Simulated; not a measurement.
# AlB (singlet): from Hartree-Fock to the top rungs at distance B1–Al2 = 4.523 Å, cc-pVDZ, part 2 of 2

Gaussian basis; cc-pVDZ, core rule «outside noble gas», up to 6 orbitals frozen. Earlier steps stand in the parts before.

### Step 11. CASSCF and NEVPT2, 2 electrons in 2 orbitals

in.yaml reads:

```yaml
crystal:
  periodic: [false, false, false]
  atoms:
    - {symbol: B, position_ang: [0.000000, 0.000000, 0.000000]}
    - {symbol: Al, position_ang: [0.000000, 0.000000, 4.523000]}
basis:
  gaussian: {orbitals: cc-pVDZ}
correlation: {method: sc_nevpt2, electrons: outside_noble_gas, active_space: {window: {electrons: 2, orbitals: 2}}}
```

Command:

```bash
dft run in.yaml --threads 1 --pin off --events-out ev --progress --plain --max-ram 2393MiB
```

What it wrote, shortened:

```text
Functional definition: HF
  name "HF"
  cite "Fock, Z. Phys. 61, 126 (1930) doi:10.1007/BF01340294"
  parent pbe
[...]
315 factors; integrals over basis functions are off by at most 3.1e-4 eV
[...]
mean field -7247.11468113 eV, -266.3265522609 hartree, gradient 2.5e-6 eV, S^2 0.000000; 7 other end points of the search recorded, 0 dependent functions left out; unrestricted orbitals would lower it
reference -7247.11468113 eV, -266.3265522609 hartree; 9, 9 occupied and 23, 23 virtual orbitals, 315 factors
state -7249.07074779 eV, -266.3984363847 hartree
state -7249.07074779 eV, -266.3984363847 hartree; corrected -7251.13166254 eV, -266.4741736048 hartree
state -7247.50058711 eV, -266.3407340440 hartree
state -7247.50058711 eV, -266.3407340440 hartree; corrected -7250.09285968 eV, -266.4359983037 hartree
state -7249.07074779 eV, -266.3984363847 hartree; corrected -7251.13166254 eV, -266.4741736048 hartree
Total energy: -7251.13166254 eV, -266.4741736048 hartree
```

It took 0.54 s on 1 thread of Arm Neoverse V1, shared host.

From the report: 4 determinants; active occupations 1.36, 0.64.

### Step 12. CASSCF and MRCISD+Q, 6 electrons in 8 orbitals

in.yaml reads:

```yaml
crystal:
  periodic: [false, false, false]
  atoms:
    - {symbol: B, position_ang: [0.000000, 0.000000, 0.000000]}
    - {symbol: Al, position_ang: [0.000000, 0.000000, 4.523000]}
basis:
  gaussian: {orbitals: cc-pVDZ}
correlation: {method: fic_mrcisd_q, electrons: outside_noble_gas, active_space: {window: {electrons: 6, orbitals: 8}, shells: [{species: Al, l: s, shell: 3}, {species: Al, l: p, shell: 3}, {species: B, l: s, shell: 2}, {species: B, l: p, shell: 2}]}}
```

Launched as before.

What it wrote, shortened:

```text
Functional definition: HF
  name "HF"
  cite "Fock, Z. Phys. 61, 126 (1930) doi:10.1007/BF01340294"
  parent pbe
[...]
553 factors; integrals over basis functions are off by at most 1.1e-7 eV
[...]
mean field -7247.11466180 eV, -266.3265515504 hartree, gradient 3.2e-6 eV, S^2 0.000000; 7 other end points of the search recorded, 0 dependent functions left out; unrestricted orbitals would lower it
reference -7247.11466180 eV, -266.3265515504 hartree; 9, 9 occupied and 23, 23 virtual orbitals, 553 factors
state -7250.59052627 eV, -266.4542872137 hartree
contracted CI cycle   1: correlation 0.00000000 eV, 0.0000000000 hartree, residual 6.58e0 eV
contracted CI cycle   2: correlation -1.42784780 eV, -0.0524724389 hartree, residual 1.44e0 eV
contracted CI cycle   3: correlation -1.48824310 eV, -0.0546919251 hartree, residual 2.25e-1 eV
contracted CI cycle   4: correlation -1.48990311 eV, -0.0547529293 hartree, residual 7.11e-2 eV
contracted CI cycle   5: correlation -1.49004023 eV, -0.0547579684 hartree, residual 1.73e-2 eV
contracted CI cycle   6: correlation -1.49004959 eV, -0.0547583125 hartree, residual 4.78e-3 eV
contracted CI cycle   7: correlation -1.49005022 eV, -0.0547583355 hartree, residual 1.59e-3 eV
contracted CI cycle   8: correlation -1.49005028 eV, -0.0547583378 hartree, residual 4.26e-4 eV
state -7250.59052627 eV, -266.4542872137 hartree; corrected -7252.16505570 eV, -266.5121501031 hartree
Total energy: -7252.16505570 eV, -266.5121501031 hartree
Checks for a lower state left out: starts, orbital_swaps
```

Run time: 3.8 s. Hardware: 1 thread of Arm Neoverse V1, shared host.

From the report: 792 determinants; active occupations 1.91, 1.89, 1.09, 0.91, 0.06, 0.05, 0.04, 0.04.

### Step 13. CASSCF and NEVPT2, 6 electrons in 8 orbitals

in.yaml reads:

```yaml
crystal:
  periodic: [false, false, false]
  atoms:
    - {symbol: B, position_ang: [0.000000, 0.000000, 0.000000]}
    - {symbol: Al, position_ang: [0.000000, 0.000000, 4.523000]}
basis:
  gaussian: {orbitals: cc-pVDZ}
correlation: {method: sc_nevpt2, electrons: outside_noble_gas, active_space: {window: {electrons: 6, orbitals: 8}, shells: [{species: Al, l: s, shell: 3}, {species: Al, l: p, shell: 3}, {species: B, l: s, shell: 2}, {species: B, l: p, shell: 2}]}}
```

Same command.

What it wrote, shortened:

```text
Functional definition: HF
  name "HF"
  cite "Fock, Z. Phys. 61, 126 (1930) doi:10.1007/BF01340294"
  parent pbe
[...]
553 factors; integrals over basis functions are off by at most 1.1e-7 eV
[...]
mean field -7247.11466180 eV, -266.3265515504 hartree, gradient 3.2e-6 eV, S^2 0.000000; 7 other end points of the search recorded, 0 dependent functions left out; unrestricted orbitals would lower it
reference -7247.11466180 eV, -266.3265515504 hartree; 9, 9 occupied and 23, 23 virtual orbitals, 553 factors
state -7250.59052627 eV, -266.4542872137 hartree
state -7250.59052627 eV, -266.4542872137 hartree; corrected -7251.66706768 eV, -266.4938493809 hartree
Total energy: -7251.66706768 eV, -266.4938493809 hartree
Checks for a lower state left out: starts, orbital_swaps
```

Wall time 3 s (1 thread of Arm Neoverse V1, shared host).

From the report: 792 determinants; active occupations 1.91, 1.89, 1.09, 0.91, 0.06, 0.05, 0.04, 0.04.

### Step 14. Full CI

in.yaml reads:

```yaml
crystal:
  periodic: [false, false, false]
  atoms:
    - {symbol: B, position_ang: [0.000000, 0.000000, 0.000000]}
    - {symbol: Al, position_ang: [0.000000, 0.000000, 4.523000]}
basis:
  gaussian: {orbitals: cc-pVDZ}
correlation: {method: fci, electrons: outside_noble_gas}
```

Launched as before.

What it wrote, shortened:

```text
Functional definition: HF
  name "HF"
  cite "Fock, Z. Phys. 61, 126 (1930) doi:10.1007/BF01340294"
  parent pbe
[...]
553 factors; integrals over basis functions are off by at most 1.1e-7 eV
[...]
mean field -7247.11466180 eV, -266.3265515504 hartree, gradient 3.2e-6 eV, S^2 0.000000; 7 other end points of the search recorded, 0 dependent functions left out; unrestricted orbitals would lower it
unrestricted determinant -7249.23329549 eV, -266.4044099024 hartree, S^2 1.0226
6 core orbitals not correlated: weight in the atoms' cores, before any rotation towards them, 1.000 or more for the frozen orbitals, at most 0.000 for the correlated occupied ones
reference -7247.11466180 eV, -266.3265515504 hartree; 3, 3 occupied and 23, 23 virtual orbitals, 553 factors
state -7252.22537323 eV, -266.5143667311 hartree
Total energy: -7252.22537323 eV, -266.5143667311 hartree
```

Wall time 22 s (1 thread of Arm Neoverse V1, shared host); peak memory 0.3 GiB.

From the report: 1,690,944 determinants, symmetry A1.

### Step 15. How many determinants matter

Natural occupations of the FCI state about the gap (report; correlated orbitals 1 to 10): 1.887, 1.877, 1.193, 0.562, 0.109, 0.109, 0.091, 0.091, 0.012, 0.009. The count of effectively unpaired electrons, Σ n²(2 − n)², is 1.83; a single determinant of this spin has 0.

### Step 16. All levels against the top one

The yardstick is full CI for this spin, exact in this basis with these frozen cores. Rows without a time come out of other runs: HF, MP2 and CCSD of CCSD(T), CCSDT of CCSDT(Q), CASSCF and MRCISD of the multireference runs.

```csv
method,energy from the lowest RHF (kJ/mol),from FCI (kJ/mol),time
RHF,0.0,+493.1,
UHF,-204.4,+288.7,
RMP2,-293.8,+199.3,
UMP2,-381.7,+111.4,
CISD,-393.9,+99.2,0.73 s
RCCSD,-452.1,+41.0,
UCCSD,-483.0,+10.1,
RCCSD(T),-490.0,+3.1,2.1 s
UCCSD(T),-487.1,+6.0,5.5 s
BCCD(T),-489.0,+4.1,2.2 s
RCCSDT,-491.0,+2.1,
UCCSDT,-490.0,+3.1,
RCCSDT(Q),-492.9,+0.2,3.5 s
UCCSDT(Q),-490.7,+2.4,15 s
RCCSDTQ,-492.9,+0.2,24 s
CASSCF pair,-188.7,+304.4,
NEVPT2 pair,-387.6,+105.5,0.54 s
FCI,-493.1,0,22 s
```

Among the levels timed on like hardware and quicker than the yardstick, those that no quicker one beats, quickest first: NEVPT2 pair (0.54 s, +105.5 kJ/mol); CISD (0.73 s, +99.2 kJ/mol); RCCSD(T) (2.1 s, +3.1 kJ/mol); RCCSDT(Q) (3.5 s, +0.2 kJ/mol).

Not comparable, so not listed: CASSCF and MRCISD+Q, 2 electrons in 2 orbitals (they don't share determinant, frozen orbitals or solution with the rows shown, or repeat one).

Left out of the table: CASSCF valence, NEVPT2 valence, MRCISD valence, MRCISD+Q valence (the active space lost an orbital or holds another state than full CI finds).

The program flags RCCSD(T), BCCD(T), RCCSDT(Q), UCCSDT(Q), RCCSDTQ as in doubt (see the logs), so those rows may rest on another solution; read them beside their warnings.

### Step 17. Outcome

This closing draws on all 2 parts.

| quantity | value |
| --- | --- |
| FCI from the RHF energy | -5.1107 eV |
| RMP2 from FCI | +199.3 kJ/mol |
| UMP2 from FCI | +111.4 kJ/mol |
| RCCSD from FCI | +41.0 kJ/mol |
| RCCSD(T) from FCI | +3.1 kJ/mol |
| UCCSD(T) from FCI | +6.0 kJ/mol |
| RCCSDT(Q) from FCI | +0.2 kJ/mol |
| UCCSDT(Q) from FCI | +2.4 kJ/mol |
| NEVPT2 pair from FCI | +105.5 kJ/mol |
| levels within 1 kcal/mol (43 meV) | RCCSD(T), BCCD(T), RCCSDT, UCCSDT, RCCSDT(Q), UCCSDT(Q), RCCSDTQ |
| T1 diagnostic | 0.054 |
| effectively unpaired electrons | 1.83 |

RCCSD(T) misses by +3.1 kJ/mol, 0.6 % of the correlation energy. CCSD(T) misses by +3.1 kJ/mol on the restricted determinant and by +6.0 kJ/mol on the unrestricted one; the two need not hold the same state or core. The occupations show strong static correlation (1.8 unpaired electrons where one determinant has 0). Coupled cluster on one determinant still stays close here. These misses are within one basis, not against nature.

RCCSDT(Q) reaches 0.2 kJ/mol from the reference in 3.5 s, where FCI took 22 s; the quickest level in the cost chart, NEVPT2 pair, takes 0.54 s and misses by 105.5 kJ/mol.
